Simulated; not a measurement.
# C6H14: one molecule under many settings, part 2 of 2

Gaussian basis; the settings change from run to run. The steps go on from the part before.

**7. r2SCANh/def2-SVP**

Options: charge -1, multiplicity 2, finite nuclei, a point charge of -1.00 e beside it, D3(BJ) with three-body dispersion, high accuracy.

Contents of in.yaml:

```yaml
crystal:
  periodic: [false, false, false]
  atoms:
    - {symbol: C, position_ang: [-0.711048, -1.415499, -1.462445]}
    - {symbol: C, position_ang: [0.088829, -0.153084, -1.187278]}
    - {symbol: C, position_ang: [0.159761, 0.305602, 0.277052]}
    - {symbol: C, position_ang: [0.818887, -0.762029, 1.146436]}
    - {symbol: C, position_ang: [-1.235348, 0.611931, 0.815522]}
    - {symbol: C, position_ang: [1.001736, 1.577626, 0.331569]}
    - {symbol: H, position_ang: [-1.757381, -1.307703, -1.167602]}
    - {symbol: H, position_ang: [-0.697500, -1.651342, -2.529027]}
    - {symbol: H, position_ang: [-0.302928, -2.280163, -0.934091]}
    - {symbol: H, position_ang: [1.114993, -0.294054, -1.547398]}
    - {symbol: H, position_ang: [-0.327483, 0.670534, -1.779650]}
    - {symbol: H, position_ang: [0.225924, -1.678742, 1.182687]}
    - {symbol: H, position_ang: [1.813317, -1.017667, 0.768631]}
    - {symbol: H, position_ang: [0.933781, -0.404777, 2.173655]}
    - {symbol: H, position_ang: [-1.863471, -0.281252, 0.846619]}
    - {symbol: H, position_ang: [-1.740526, 1.358758, 0.195831]}
    - {symbol: H, position_ang: [-1.176656, 1.007346, 1.833470]}
    - {symbol: H, position_ang: [0.556395, 2.369743, -0.277374]}
    - {symbol: H, position_ang: [1.085599, 1.949311, 1.356659]}
    - {symbol: H, position_ang: [2.013117, 1.395470, -0.043287]}
basis:
  gaussian: {orbitals: def2-SVP, nuclear_model: gaussian, point_charges: [{charge: -1.00, position_ang: [6.009, 0.878, 0.876]}]}
total_charge: -1
magnetization: {spin_polarized: true, initial_magnetization: 1}
hamiltonian: {xc: {name: r2SCANh}, dispersion: d3bjatm}
accuracy: high
```

Command:

```bash
> dft run in.yaml --threads 2 --pin off --events-out ev --progress --plain --max-ram 31744MiB --backend cpu
```

The program printed:

```text
Functional definition: r2SCANh
  name "r2SCANh"
  cite "Bursch, Neugebauer, Ehlert & Grimme, J. Chem. Phys. 156, 134105 (2022) doi:10.1063/5.0086040"
  cite "Furness, Kaplan, Ning, Perdew & Sun, J. Phys. Chem. Lett. 11, 8208 (2020) doi:10.1021/acs.jpclett.0c02405"
  cite "Furness, Kaplan, Ning, Perdew & Sun, J. Phys. Chem. Lett. 11, 9248 (2020) doi:10.1021/acs.jpclett.0c03077"
  parent r2scan
  parameter a = 0.1
  parameter k0 = 0.174
  parameter k1 = 0.065
  parameter a1 = 4.9479
  exchange = (1 - a)*r2scan_x(k0 = k0, k1 = k1, a1 = a1) + a*exact_x
  correlation = r2scan_c
3999 factors; integrals over basis functions are off by at most 3.4e-9 eV
mean field evaluation 1: about -6428.9261 eV, gradient 3.9e1 eV
mean field evaluation 2: about -6425.3492 eV, gradient 4.6e1 eV
mean field evaluation 4: about -6436.7218 eV, gradient 1.9e0 eV
mean field evaluation 8: about -6436.9298 eV, gradient 1.3e-1 eV
mean field evaluation 16: about -6436.9299 eV, gradient 1.1e-3 eV
mean field evaluation 32: about -6436.9299 eV, gradient 2.0e-7 eV
mean field -6436.92992611 eV, -236.5528116769 hartree, gradient 8.3e-8 eV, S^2 0.752854; 5 other end points of the search recorded, 0 dependent functions left out
reference -6436.92992845 eV, -236.5528117628 hartree; 26, 25 occupied and 128, 129 virtual orbitals, 3999 factors
Total energy: -6437.06945831 eV, -236.5579393904 hartree
```

It took 39 s on 2 threads of AMD EPYC 7R13, shared host; peak memory 1.5 GiB.

⟨S²⟩ 0.753.

**8. RPBE/aug-cc-pVTZ**

This run has density fitting with def2-universal-jkfit, D3(BJ) with three-body dispersion.

in.yaml, as its differences from that of step 7:

```diff
@@ -24,6 +24,4 @@
 basis:
-  gaussian: {orbitals: def2-SVP, nuclear_model: gaussian, point_charges: [{charge: -1.00, position_ang: [6.009, 0.878, 0.876]}]}
-total_charge: -1
-magnetization: {spin_polarized: true, initial_magnetization: 1}
-hamiltonian: {xc: {name: r2SCANh}, dispersion: d3bjatm}
-accuracy: high
+  gaussian: {orbitals: aug-cc-pVTZ, fitting: {mean_field: def2-universal-jkfit}}
+hamiltonian: {xc: {name: RPBE}, dispersion: d3bjatm}
+output: {forces: true}
```

Command:

```bash
> dft run in.yaml --threads 2 --pin off --events-out ev --progress --plain --max-ram 31744MiB --backend cuda --devices 0, --max-vram 18GiB
```

The program printed:

```text
Functional definition: RPBE
  name "RPBE"
  cite "Hammer, Hansen & Nørskov, Phys. Rev. B 59, 7413 (1999) doi:10.1103/PhysRevB.59.7413"
  cite "Perdew, Burke & Ernzerhof, Phys. Rev. Lett. 77, 3865 (1996) doi:10.1103/PhysRevLett.77.3865"
  parameter kappa = 0.804
  parameter beta = 0.06672455060314922
  exchange = rpbe_x(kappa = kappa, mu = beta*pi^2/3)
  correlation = pbe_c(beta = beta)
702 factors; integrals over basis functions are off by at most 9.4e-1 eV
mean field evaluation 1: about -6425.0310 eV, gradient 1.1e2 eV
mean field evaluation 2: about -6218.9007 eV, gradient 2.8e2 eV
mean field evaluation 4: about -6452.2823 eV, gradient 2.5e1 eV
mean field evaluation 8: about -6453.6581 eV, gradient 5.2e-1 eV
mean field evaluation 16: about -6453.6587 eV, gradient 6.3e-5 eV
mean field -6453.65866663 eV, -237.1675815516 hartree, gradient 6.3e-5 eV, S^2 0.000000; 0 other end points of the search recorded, 0 dependent functions left out
the calculation of the forces begins
reference -6453.65874927 eV, -237.1675845888 hartree; 25, 25 occupied and 573, 573 virtual orbitals, 702 factors
Total energy: -6455.62698956 eV, -237.2399160851 hartree
Atom 0 at    -0.711048    -1.415499    -1.462445 Å, force    -0.073635    -0.111415    -0.005735 eV/Å
Atom 1 at     0.088829    -0.153084    -1.187278 Å, force     0.059352     0.071780    -0.069750 eV/Å
Atom 2 at     0.159761     0.305602     0.277052 Å, force    -0.009126    -0.016389    -0.011303 eV/Å
Atom 3 at     0.818887    -0.762029     1.146436 Å, force     0.043967    -0.092236     0.065904 eV/Å
Atom 4 at    -1.235348     0.611931     0.815522 Å, force    -0.113891     0.013382     0.040657 eV/Å
Atom 5 at     1.001736     1.577626     0.331569 Å, force     0.070005     0.107174     0.010823 eV/Å
Atom 6 at    -1.757381    -1.307703    -1.167602 Å, force    -0.193301     0.030193     0.064695 eV/Å
Atom 7 at    -0.697500    -1.651342    -2.529027 Å, force     0.005957    -0.045531    -0.226235 eV/Å
Atom 8 at    -0.302928    -2.280163    -0.934091 Å, force     0.082459    -0.154176     0.109033 eV/Å
Atom 9 at     1.114993    -0.294054    -1.547398 Å, force     0.183047    -0.027317    -0.047529 eV/Å
Atom 10 at    -0.327483     0.670534    -1.779650 Å, force    -0.079889     0.148602    -0.089849 eV/Å
Atom 11 at     0.225924    -1.678742     1.182687 Å, force    -0.118727    -0.157422    -0.006426 eV/Å
Atom 12 at     1.813317    -1.017667     0.768631 Å, force     0.182363    -0.036065    -0.086298 eV/Å
Atom 13 at     0.933781    -0.404777     2.173655 Å, force     0.013362     0.085184     0.186754 eV/Å
Atom 14 at    -1.863471    -0.281252     0.846619 Å, force    -0.099050    -0.170619    -0.003253 eV/Å
Atom 15 at    -1.740526     1.358758     0.195831 Å, force    -0.079197     0.138816    -0.128419 eV/Å
Atom 16 at    -1.176656     1.007346     1.833470 Å, force     0.031744     0.072839     0.189613 eV/Å
Atom 17 at     0.556395     2.369743    -0.277374 Å, force    -0.097374     0.136892    -0.119184 eV/Å
Atom 18 at     1.085599     1.949311     1.356659 Å, force     0.006764     0.058354     0.200184 eV/Å
Atom 19 at     2.013117     1.395470    -0.043287 Å, force     0.185168    -0.052046    -0.073681 eV/Å
Dipole moment:    -0.000475    -0.003741    -0.012610 e Å
```

Wall time 3 s (1 × H100 (card shared with other runs) with 2 threads of AMD EPYC 7R13, shared host); peak host memory 1.1 GiB.

Largest force 0.231 eV/Å, dipole 0.06 D.

**9. SPW92/STO-3G**

Options: atoms shaken by 0.08 Å.

Contents of in.yaml:

```yaml
crystal:
  periodic: [false, false, false]
  atoms:
    - {symbol: C, position_ang: [-0.704236, -1.435330, -1.523950]}
    - {symbol: C, position_ang: [0.009401, -0.204421, -1.184083]}
    - {symbol: C, position_ang: [0.015983, 0.344725, 0.429440]}
    - {symbol: C, position_ang: [0.864103, -0.776164, 1.130056]}
    - {symbol: C, position_ang: [-1.327097, 0.599788, 0.993373]}
    - {symbol: C, position_ang: [1.014496, 1.545666, 0.290343]}
    - {symbol: H, position_ang: [-1.734565, -1.250198, -1.103392]}
    - {symbol: H, position_ang: [-0.880192, -1.618612, -2.514975]}
    - {symbol: H, position_ang: [-0.226942, -2.233283, -1.038662]}
    - {symbol: H, position_ang: [1.053432, -0.234617, -1.577956]}
    - {symbol: H, position_ang: [-0.153187, 0.705852, -1.774631]}
    - {symbol: H, position_ang: [0.260907, -1.687830, 1.168984]}
    - {symbol: H, position_ang: [1.813263, -1.105138, 0.716880]}
    - {symbol: H, position_ang: [1.051704, -0.441736, 2.234579]}
    - {symbol: H, position_ang: [-1.814536, -0.216591, 0.879995]}
    - {symbol: H, position_ang: [-1.668673, 1.310219, 0.257398]}
    - {symbol: H, position_ang: [-1.046597, 0.971842, 1.705400]}
    - {symbol: H, position_ang: [0.707541, 2.328210, -0.333657]}
    - {symbol: H, position_ang: [1.191488, 1.887363, 1.477804]}
    - {symbol: H, position_ang: [2.001166, 1.311431, -0.061689]}
basis:
  gaussian: {orbitals: STO-3G}
hamiltonian: {xc: {name: SPW92}}
output: {forces: true}
```

Command:

```bash
> dft run in.yaml --threads 2 --pin off --events-out ev --progress --plain --max-ram 31744MiB --backend cpu
```

The program printed:

```text
Functional definition: SPW92
  name "SPW92"
  cite "Dirac, Proc. Camb. Phil. Soc. 26, 376 (1930) doi:10.1017/S0305004100016108"
  cite "Slater, Phys. Rev. 81, 385 (1951) doi:10.1103/PhysRev.81.385"
  cite "Perdew & Wang, Phys. Rev. B 45, 13244 (1992) doi:10.1103/PhysRevB.45.13244"
  exchange = slater_x
  correlation = pw_c
625 factors; integrals over basis functions are off by at most 5.2e-5 eV
mean field evaluation 1: about -6307.1050 eV, gradient 9.4e0 eV
mean field evaluation 2: about -6306.8801 eV, gradient 1.3e1 eV
mean field evaluation 4: about -6307.3280 eV, gradient 5.8e-1 eV
mean field evaluation 8: about -6307.1257 eV, gradient 3.0e-2 eV
mean field -6307.12571203 eV, -231.7825947937 hartree, gradient 4.4e-5 eV, S^2 0.000000; 0 other end points of the search recorded, 0 dependent functions left out
the calculation of the forces begins
reference -6307.12573924 eV, -231.7825957936 hartree; 25, 25 occupied and 19, 19 virtual orbitals, 625 factors
Total energy: -6307.12573924 eV, -231.7825957936 hartree
Atom 0 at    -0.704236    -1.435330    -1.523950 Å, force    -3.526111     1.854338     3.295071 eV/Å
Atom 1 at     0.009401    -0.204421    -1.184083 Å, force     3.044412     4.011082     0.985608 eV/Å
Atom 2 at     0.015983     0.344725     0.429440 Å, force     6.230692    -3.389755    -6.457945 eV/Å
Atom 3 at     0.864103    -0.776164     1.130056 Å, force    -1.511464     0.727201     3.530316 eV/Å
Atom 4 at    -1.327097     0.599788     0.993373 Å, force    -0.798920    -1.333317   -17.087319 eV/Å
Atom 5 at     1.014496     1.545666     0.290343 Å, force    -0.291427    -0.273537     6.646456 eV/Å
Atom 6 at    -1.734565    -1.250198    -1.103392 Å, force     0.634647    -1.011230    -0.095246 eV/Å
Atom 7 at    -0.880192    -1.618612    -2.514975 Å, force     0.042364    -0.613051    -3.810229 eV/Å
Atom 8 at    -0.226942    -2.233283    -1.038662 Å, force     0.654488    -2.079811     0.916041 eV/Å
Atom 9 at     1.053432    -0.234617    -1.577956 Å, force     0.415052    -1.069352     1.366168 eV/Å
Atom 10 at    -0.153187     0.705852    -1.774631 Å, force    -2.174991     0.219300    -0.226201 eV/Å
Atom 11 at     0.260907    -1.687830     1.168984 Å, force    -0.373963    -0.306555     0.255723 eV/Å
Atom 12 at     1.813263    -1.105138     0.716880 Å, force     0.551429     0.711580    -0.792218 eV/Å
Atom 13 at     1.051704    -0.441736     2.234579 Å, force    -0.231147    -0.776790    -1.956786 eV/Å
Atom 14 at    -1.814536    -0.216591     0.879995 Å, force    -4.613973    -6.706577     0.429521 eV/Å
Atom 15 at    -1.668673     1.310219     0.257398 Å, force    -1.153123     0.862493     0.160296 eV/Å
Atom 16 at    -1.046597     0.971842     1.705400 Å, force     4.154551     8.522703    18.096985 eV/Å
Atom 17 at     0.707541     2.328210    -0.333657 Å, force    -1.418273     2.118527    -1.010354 eV/Å
Atom 18 at     1.191488     1.887363     1.477804 Å, force    -0.540997    -0.271762    -3.890622 eV/Å
Atom 19 at     2.001166     1.311431    -0.061689 Å, force     0.906754    -1.195485    -0.355268 eV/Å
Dipole moment:     0.028058     0.019598    -0.050604 e Å
```

Run time: 1.1 s. Hardware: 2 threads of AMD EPYC 7R13, shared host.

Largest force 20.430 eV/Å, dipole 0.29 D.

**10. r2SCAN/6-31G***

Options: charge +1, multiplicity 2, restricted open-shell orbitals, a grid of angular degree 11, D3(BJ) dispersion.

Contents of in.yaml:

```yaml
crystal:
  periodic: [false, false, false]
  atoms:
    - {symbol: C, position_ang: [-0.711048, -1.415499, -1.462445]}
    - {symbol: C, position_ang: [0.088829, -0.153084, -1.187278]}
    - {symbol: C, position_ang: [0.159761, 0.305602, 0.277052]}
    - {symbol: C, position_ang: [0.818887, -0.762029, 1.146436]}
    - {symbol: C, position_ang: [-1.235348, 0.611931, 0.815522]}
    - {symbol: C, position_ang: [1.001736, 1.577626, 0.331569]}
    - {symbol: H, position_ang: [-1.757381, -1.307703, -1.167602]}
    - {symbol: H, position_ang: [-0.697500, -1.651342, -2.529027]}
    - {symbol: H, position_ang: [-0.302928, -2.280163, -0.934091]}
    - {symbol: H, position_ang: [1.114993, -0.294054, -1.547398]}
    - {symbol: H, position_ang: [-0.327483, 0.670534, -1.779650]}
    - {symbol: H, position_ang: [0.225924, -1.678742, 1.182687]}
    - {symbol: H, position_ang: [1.813317, -1.017667, 0.768631]}
    - {symbol: H, position_ang: [0.933781, -0.404777, 2.173655]}
    - {symbol: H, position_ang: [-1.863471, -0.281252, 0.846619]}
    - {symbol: H, position_ang: [-1.740526, 1.358758, 0.195831]}
    - {symbol: H, position_ang: [-1.176656, 1.007346, 1.833470]}
    - {symbol: H, position_ang: [0.556395, 2.369743, -0.277374]}
    - {symbol: H, position_ang: [1.085599, 1.949311, 1.356659]}
    - {symbol: H, position_ang: [2.013117, 1.395470, -0.043287]}
basis:
  gaussian: {orbitals: "6-31G*", final_grid: {core_spheres: 5, valence_spheres: 4, degree: 11}}
total_charge: 1
magnetization: {spin_polarized: false, initial_magnetization: 1}
hamiltonian: {xc: {name: r2SCAN}, dispersion: d3bj}
```

Launched as before.

The program printed:

```text
Warning: the engine holds no damping parameters fitted to this dispersion correction and functional, so the run takes those fitted to r2scan beside the three-body term, which d3bj leaves out (hamiltonian.dispersion, under Limitations)
Functional definition: r2SCAN
  name "r2SCAN"
  cite "Furness, Kaplan, Ning, Perdew & Sun, J. Phys. Chem. Lett. 11, 8208 (2020) doi:10.1021/acs.jpclett.0c02405"
  cite "Furness, Kaplan, Ning, Perdew & Sun, J. Phys. Chem. Lett. 11, 9248 (2020) doi:10.1021/acs.jpclett.0c03077"
  parent r2scan
  parameter k0 = 0.174
  parameter k1 = 0.065
  parameter a1 = 4.9479
  exchange = r2scan_x(k0 = k0, k1 = k1, a1 = a1)
  correlation = r2scan_c
1626 factors; their error is unknown
mean field evaluation 1: about -6417.3834 eV, gradient 8.6e1 eV
mean field evaluation 2: about -6397.1379 eV, gradient 1.2e2 eV
mean field evaluation 4: about -6435.6186 eV, gradient 1.5e1 eV
mean field evaluation 8: about -6436.5570 eV, gradient 3.2e0 eV
mean field evaluation 16: about -6417.3942 eV, gradient 8.6e1 eV
mean field evaluation 32: about -6436.4513 eV, gradient 6.0e-4 eV
mean field evaluation 64: about -6436.3146 eV, gradient 3.9e-1 eV
mean field evaluation 96: about -6436.3070 eV, gradient 6.1e0 eV
mean field evaluation 128: about -6436.4400 eV, gradient 1.1e0 eV
mean field -6436.45128834 eV, -236.5352220630 hartree, gradient 1.1e-5 eV, S^2 0.750000; 12 other end points of the search recorded, 0 dependent functions left out
reference -6436.45130663 eV, -236.5352227354 hartree; 25, 24 occupied and 93, 94 virtual orbitals, 1626 factors
Total energy: -6436.59061773 eV, -236.5403423238 hartree
```

Run time: 23 s. Hardware: 2 threads of AMD EPYC 7R13, shared host.

**11. All runs side by side**

```
             level  charge  multiplicity               geometry  functions  energy (eV)     time
B3LYP5/aug-pcseg-2      -1             2                relaxed        598    -6448.725  2.1 min
 B3LYP5/def2-TZVPP       0             3                relaxed        382    -6443.078     20 s
   wPBEh/def2-TZVP       1             2                 shaken        270    -6434.954     38 s
 wB97X-V/def2-SVPD       0             1                relaxed        232    -6445.310     14 s
   SVWN5/def2-SVPD       0             1                relaxed        232    -6385.403    2.8 s
  r2SCANh/def2-SVP      -1             2  relaxed, point charge        154    -6437.069     39 s
  RPBE/aug-cc-pVTZ       0             1                relaxed        598    -6455.627      3 s
      SPW92/STO-3G       0             1                 shaken         44    -6307.126    1.1 s
     r2SCAN/6-31G*       1             2                relaxed        118    -6436.591     23 s
```

**12. Summary of results**

This closing draws on all 2 parts.

| quantity | value |
| --- | --- |
| runs | 9 |
| quickest | SPW92/STO-3G, 1.1 s |
| slowest | B3LYP5/aug-pcseg-2, 2.1 min |
| spread of total energies, same state and geometry | 70.2 eV |
| dipole, same state and geometry | 0.06 to 0.06 D |

B3LYP5/aug-pcseg-2 took 111 times as long as SPW92/STO-3G. The jobs differ in tasks and options as well as level. The totals spread over 70 eV; they can't be compared across methods or bases. At the PBE0-D4/def2-TZVP geometry and in the same state, runs without warnings or point charges leave forces up to 0.80 eV/Å (SVWN5/def2-SVPD), against 20.4 eV/Å where the atoms were moved.
